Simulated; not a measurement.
**NO+ (singlet): inputs that go wrong at distance N1–O2 = 1.054 Å**

2 inputs are run for NO+ (singlet) as typed; the log has to tell whether the result can be used and what must change.

Computed with an electronic-structure code, Gaussian basis. Level: the settings change from run to run.

36 further runs of the same task are left out: 11 for a known fault of the program, 16 that didn't finish, 9 set aside as unsound or not needed. Runs told in other sessions of the task aren't counted.

**1. The system**

The geometry derives from a PBE0/def2-TZVP stationary point (not a proven minimum). One bond is set to the value named and the two fragments are kept rigid.

2 atoms, charge 1, spin multiplicity 1.

Atoms are counted from 1 here; the program's logs count them from 0.

Bond lengths: N1–O2 1.054 Å.

**2. Input 1**

in.yaml reads:

```yaml
crystal:
  periodic: [false, false, false]
  atoms:
    - {symbol: N, position_ang: [0.000000, 0.000000, 0.000000]}
    - {symbol: O, position_ang: [0.000000, 0.000000, 1.053700]}
basis:
  gaussian: {orbitals: 6-31G}
total_charge: 1
magnetization: {spin_polarized: false}
hamiltonian: {pseudopotentials: {relativity: scalar}}
correlation: {method: ccsd_t, frozen_orbitals: {"N": 9}}
```

Command:

```bash
$ dft run in.yaml --threads 1 --pin off --events-out ev --progress --plain --max-ram 2393MiB
```

Output:

```text
Functional definition: HF
  name "HF"
  cite "Fock, Z. Phys. 61, 126 (1930) doi:10.1007/BF01340294"
  parent pbe
  exchange = exact_x
  correlation = 0
Error: "frozen_orbitals" has no count for O
```

It took 0.03 s on 1 thread of Arm Neoverse V2, shared host.

What is wrong: The run was refused. The frozen-orbital counts are incomplete or too large. Fix: leave frozen_orbitals out, or give each element a count that its core has.

**3. Input 2**

in.yaml reads:

```yaml
crystal:
  periodic: [false, false, false]
  atoms:
    - {symbol: N, position_ang: [0.000000, 0.000000, 0.000000]}
    - {symbol: O, position_ang: [0.000000, 0.000000, 1.053700]}
basis:
  gaussian: {orbitals: 6-31G}
total_charge: 1
correlation: {active_space: {window: {electrons: 2, orbitals: 2}}}
accuracy: high
magnetization: {spin_polarized: true, initial_magnetization: 0}
```

Same command.

Output:

```text
Error: invalid value for `correlation.active_space`: it starts from restricted Hartree–Fock orbitals; set hamiltonian.xc: hf without magnetization.spin_polarized
```

Wall time 0.03 s (1 thread of Arm Neoverse V2, shared host).

Diagnosis: The run was refused. An active space is asked on unrestricted orbitals. To mend it, drop spin_polarized: true.

**4. How the runs ended**

```
input                 level    ended                                                  cause    time
    1  CCSD(T) on RHF/6-31G  refused  the frozen-orbital counts are incomplete or too large  0.03 s
    2     CASSCF(2,2)/6-31G  refused      an active space is asked on unrestricted orbitals  0.03 s
```

2 refused.
